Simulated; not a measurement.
**AlH2+ (triplet): correlated methods under varied settings at scale of all distances = 1.755**

What do other methods and options give for AlH2+ (triplet) at this geometry, and how long do they take?

Computed with an electronic-structure code, Gaussian basis. Level: the settings change from run to run.

14 further runs of the same task are left out: 1 for a known fault of the program, 12 that didn't finish, 1 set aside as unsound or not needed.

## (1) What is computed

The geometry derives from a PBE0/def2-TZVP stationary point (not a proven minimum). All distances are scaled together.

3 atoms, charge 1, spin multiplicity 3.

Atoms are counted from 1 here; the program's logs count them from 0.

No contacts short enough for the rule that draws bonds.

## (2) CCSDT(Q)/B on ROHF/def2-SVPD

in.yaml

```yaml
crystal:
  periodic: [false, false, false]
  atoms:
    - {symbol: Al, position_ang: [0.000000, 0.000000, -0.179177]}
    - {symbol: H, position_ang: [0.000000, 1.578761, 2.398200]}
    - {symbol: H, position_ang: [0.000000, -1.578761, 2.398200]}
basis:
  gaussian: {orbitals: def2-SVPD}
total_charge: 1
magnetization: {spin_polarized: false, initial_magnetization: 2}
correlation: {method: ccsdt_q_b, electrons: outside_noble_gas, diis_vectors: 4}
scf: {lower_state_search: off}
```

Launch:

```sh
> dft run in.yaml --threads 1 --pin off --events-out ev --progress --plain --max-ram 2393MiB
```

Standard output:

```text
Functional definition: HF
  name "HF"
  cite "Fock, Z. Phys. 61, 126 (1930) doi:10.1007/BF01340294"
  parent pbe
  exchange = exact_x
  correlation = 0
these checks for a lower state are left out or cut short: stability, starts, cluster_reference, orbital_swaps, neighbouring_geometries, increment
631 factors; integrals over basis functions are off by at most 2.3e-7 eV
mean field evaluation 1: about -6600.0077 eV, gradient 6.3e0 eV
mean field evaluation 2: about -6600.0078 eV, gradient 6.3e0 eV
mean field evaluation 4: about -6601.0770 eV, gradient 6.2e-1 eV
mean field evaluation 8: about -6601.0836 eV, gradient 2.2e-3 eV
mean field -6601.08357523 eV, -242.5853470146 hartree, gradient 2.0e-6 eV, S^2 2.000000; 0 other end points of the search recorded, 0 dependent functions left out
5 core orbitals not correlated: weight in the atoms' cores, before any rotation towards them, 1.000 or more for the frozen orbitals, at most 0.000 for the correlated occupied ones
reference -6601.08357523 eV, -242.5853470146 hartree; 3, 1 occupied and 32, 34 virtual orbitals, 631 factors
second order -0.74192408 eV of doubles, -0.00348556 eV of singles
cycle   1  -0.96043939 eV  change   -2.1e-1 eV  update   5.6e-2
cycle   2  -1.09897643 eV  change   -1.4e-1 eV  update   2.6e-2
cycle   3  -1.10770284 eV  change   -8.7e-3 eV  update   4.8e-3
cycle   4  -1.11031741 eV  change   -2.6e-3 eV  update   2.4e-3
cycle   5  -1.10967227 eV  change    6.5e-4 eV  update   1.6e-3
cycle   6  -1.11015554 eV  change   -4.8e-4 eV  update   7.2e-4
cycle   7  -1.11036125 eV  change   -2.1e-4 eV  update   3.7e-4
cycle   8  -1.11053544 eV  change   -1.7e-4 eV  update   1.6e-4
cycle   9  -1.11048104 eV  change    5.4e-5 eV  update   6.0e-5
cycle  10  -1.11044378 eV  change    3.7e-5 eV  update   2.1e-5
cycle  11  -1.11042988 eV  change    1.4e-5 eV  update   1.1e-5
cycle  12  -1.11042653 eV  change    3.3e-6 eV  update   7.6e-6
cycle  13  -1.11042738 eV  change   -8.5e-7 eV  update   5.0e-6
cycle  14  -1.11042849 eV  change   -1.1e-6 eV  update   2.7e-6
cycle  15  -1.11042842 eV  change    6.8e-8 eV  update   1.7e-6
cycle  16  -1.11042786 eV  change    5.7e-7 eV  update   1.2e-6
cycle  17  -1.11042745 eV  change    4.0e-7 eV  update   7.4e-7
cycle  18  -1.11042732 eV  change    1.4e-7 eV  update   4.1e-7
perturbative correction -0.00000873 eV, -0.0000003207 hartree
Total energy: -6602.19401127 eV, -242.6261547865 hartree
Checks for a lower state left out: stability, starts, cluster_reference, orbital_swaps, neighbouring_geometries, increment
```

It took 11 s on 1 thread of Intel Xeon at 2.50GHz, shared host.

From the report: correlation -1.1104 eV; T1 0.014; largest double amplitude 0.11.

## (3) NEVPT4(SD)(4,4)/def2-SVP

in.yaml

```yaml
crystal:
  periodic: [false, false, false]
  atoms:
    - {symbol: Al, position_ang: [0.000000, 0.000000, -0.179177]}
    - {symbol: H, position_ang: [0.000000, 1.578761, 2.398200]}
    - {symbol: H, position_ang: [0.000000, -1.578761, 2.398200]}
basis:
  gaussian: {orbitals: def2-SVP}
total_charge: 1
magnetization: {spin_polarized: false, initial_magnetization: 2}
correlation: {method: fic_nevpt4_sd, electrons: valence, active_space: {window: {electrons: 4, orbitals: 4}}}
accuracy: high
```

The command is unchanged.

Standard output:

```text
Functional definition: HF
  name "HF"
  cite "Fock, Z. Phys. 61, 126 (1930) doi:10.1007/BF01340294"
  parent pbe
  exchange = exact_x
  correlation = 0
447 factors; integrals over basis functions are off by at most 5.4e-9 eV
mean field evaluation 1: about -6599.9718 eV, gradient 6.2e0 eV
mean field evaluation 2: about -6599.9734 eV, gradient 6.2e0 eV
mean field evaluation 4: about -6601.0149 eV, gradient 5.8e-1 eV
mean field evaluation 8: about -6601.0213 eV, gradient 1.3e-3 eV
mean field -6601.02127656 eV, -242.5830575806 hartree, gradient 1.2e-8 eV, S^2 2.000000; 0 other end points of the search recorded, 0 dependent functions left out
reference -6601.02127656 eV, -242.5830575806 hartree; 8, 6 occupied and 20, 22 virtual orbitals, 447 factors
state -6601.41142358 eV, -242.5973952192 hartree
state -6601.41142358 eV, -242.5973952192 hartree; corrected -6601.97107279 eV, -242.6179619482 hartree
Total energy: -6601.97107279 eV, -242.6179619482 hartree
```

Run time: 2.4 s. Hardware: 1 thread of Intel Xeon at 2.50GHz, shared host.

From the report: 8 determinants; active occupations 1.94, 1.00, 1.00, 0.06.

## (4) MP2 on UHF/aug-cc-pVDZ

in.yaml

```yaml
crystal:
  periodic: [false, false, false]
  atoms:
    - {symbol: Al, position_ang: [0.000000, 0.000000, -0.179177]}
    - {symbol: H, position_ang: [0.000000, 1.578761, 2.398200]}
    - {symbol: H, position_ang: [0.000000, -1.578761, 2.398200]}
basis:
  gaussian: {orbitals: aug-cc-pVDZ}
total_charge: 1
magnetization: {spin_polarized: true, initial_magnetization: 2}
correlation: {method: mp2, electrons: all}
scf: {lower_state_search: off}
output: {forces: true}
```

Launched as before.

Standard output:

```text
Functional definition: HF
  name "HF"
  cite "Fock, Z. Phys. 61, 126 (1930) doi:10.1007/BF01340294"
  parent pbe
  exchange = exact_x
  correlation = 0
these checks for a lower state are left out or cut short: starts, cluster_reference, orbital_swaps, neighbouring_geometries, increment
439 factors; integrals over basis functions are off by at most 1.0e-3 eV
mean field evaluation 1: about -6602.3970 eV, gradient 5.8e0 eV
mean field evaluation 2: about -6602.3971 eV, gradient 5.8e0 eV
mean field evaluation 4: about -6603.3636 eV, gradient 3.2e-1 eV
mean field evaluation 8: about -6603.3657 eV, gradient 3.8e-4 eV
mean field -6603.36572099 eV, -242.6692143245 hartree, gradient 1.0e-6 eV, S^2 2.011450; 0 other end points of the search recorded, 0 dependent functions left out
reference -6603.36572099 eV, -242.6692143245 hartree; 8, 6 occupied and 37, 39 virtual orbitals, 439 factors
second order -0.85330146 eV of doubles, -0.00000000 eV of singles
the calculation of the forces begins
Total energy: -6604.21902245 eV, -242.7005725747 hartree
Atom 0 at     0.000000     0.000000    -0.179177 Å, force    -0.000000    -0.000000     0.047456 eV/Å
Atom 1 at     0.000000     1.578761     2.398200 Å, force     0.000000     0.013792    -0.023728 eV/Å
Atom 2 at     0.000000    -1.578761     2.398200 Å, force     0.000000    -0.013792    -0.023728 eV/Å
Dipole moment:    -0.000000    -0.000000    -0.157133 e Å
Checks for a lower state left out: starts, cluster_reference, orbital_swaps, neighbouring_geometries, increment
```

It took 1.9 s on 1 thread of Intel Xeon at 2.50GHz, shared host.

From the report: ⟨S²⟩ of the determinant 2.011 (pure triplet: 2.00).

## (5) FCI/6-31++G**

in.yaml

```yaml
crystal:
  periodic: [false, false, false]
  atoms:
    - {symbol: Al, position_ang: [0.000000, 0.000000, -0.179177]}
    - {symbol: H, position_ang: [0.000000, 1.578761, 2.398200]}
    - {symbol: H, position_ang: [0.000000, -1.578761, 2.398200]}
basis:
  gaussian: {orbitals: "6-31++G**"}
total_charge: 1
magnetization: {spin_polarized: false, initial_magnetization: 2}
hamiltonian: {pseudopotentials: {relativity: scalar}}
correlation: {method: fci, electrons: outside_noble_gas}
```

Launched as before.

Standard output:

```text
Functional definition: HF
  name "HF"
  cite "Fock, Z. Phys. 61, 126 (1930) doi:10.1007/BF01340294"
  parent pbe
  exchange = exact_x
  correlation = 0
538 factors; integrals over basis functions are off by at most 1.9e-7 eV
mean field evaluation 1: about -6612.5018 eV, gradient 6.3e0 eV
mean field evaluation 2: about -6612.5036 eV, gradient 6.3e0 eV
mean field evaluation 4: about -6613.6326 eV, gradient 6.6e-1 eV
mean field evaluation 8: about -6613.6388 eV, gradient 1.3e-4 eV
mean field -6613.63879483 eV, -243.0467428246 hartree, gradient 1.7e-6 eV, S^2 2.000000; 0 other end points of the search recorded, 0 dependent functions left out
mean field evaluation 16: about -6613.6497 eV, gradient 3.3e-1 eV
mean field evaluation 32: about -6613.6510 eV, gradient 1.0e-1 eV
5 core orbitals not correlated: weight in the atoms' cores, before any rotation towards them, 1.000 or more for the frozen orbitals, at most 0.000 for the correlated occupied ones
reference -6613.63879483 eV, -243.0467428246 hartree; 3, 1 occupied and 27, 29 virtual orbitals, 538 factors
state -6614.73724507 eV, -243.0871101264 hartree
Total energy: -6614.73724507 eV, -243.0871101264 hartree
Relativity: scalar
```

It took 2.9 s on 1 thread of Intel Xeon at 2.50GHz, shared host.

From the report: 50,384 determinants, symmetry B2.

## (6) CASCI(4,3)/cc-pVDZ

in.yaml

```yaml
crystal:
  periodic: [false, false, false]
  atoms:
    - {symbol: Al, position_ang: [0.000000, 0.000000, -0.179177]}
    - {symbol: H, position_ang: [0.000000, 1.578761, 2.398200]}
    - {symbol: H, position_ang: [0.000000, -1.578761, 2.398200]}
basis:
  gaussian: {orbitals: cc-pVDZ}
total_charge: 1
magnetization: {spin_polarized: false, initial_magnetization: 2}
correlation: {active_space: {window: {electrons: 4, orbitals: 3}, fixed_orbitals: true}}
scf: {lower_state_search: full}
```

Launched as before.

Standard output:

```text
Functional definition: HF
  name "HF"
  cite "Fock, Z. Phys. 61, 126 (1930) doi:10.1007/BF01340294"
  parent pbe
  exchange = exact_x
  correlation = 0
267 factors; integrals over basis functions are off by at most 4.8e-4 eV
mean field evaluation 1: about -6602.2793 eV, gradient 6.2e0 eV
mean field evaluation 2: about -6602.2808 eV, gradient 6.2e0 eV
mean field evaluation 4: about -6603.2935 eV, gradient 5.7e-1 eV
mean field evaluation 8: about -6603.2999 eV, gradient 2.1e-3 eV
mean field evaluation 16: about -6601.6757 eV, gradient 6.8e0 eV
mean field evaluation 32: about -6603.2999 eV, gradient 2.4e-4 eV
mean field -6603.29992194 eV, -242.6667962540 hartree, gradient 1.5e-6 eV, S^2 2.000000; 4 other end points of the search recorded, 0 dependent functions left out
reference -6603.29992194 eV, -242.6667962540 hartree; 8, 6 occupied and 20, 22 virtual orbitals, 267 factors
state -6603.29992194 eV, -242.6667962540 hartree
Total energy: -6603.29992194 eV, -242.6667962540 hartree
```

It took 1.1 s on 1 thread of Intel Xeon at 2.50GHz, shared host.

From the report: 4 determinants; active occupations 2.00, 1.00, 1.00. With so small a space the active step adds no correlation: the energy is the mean field's.

[end of part 1 of 2]
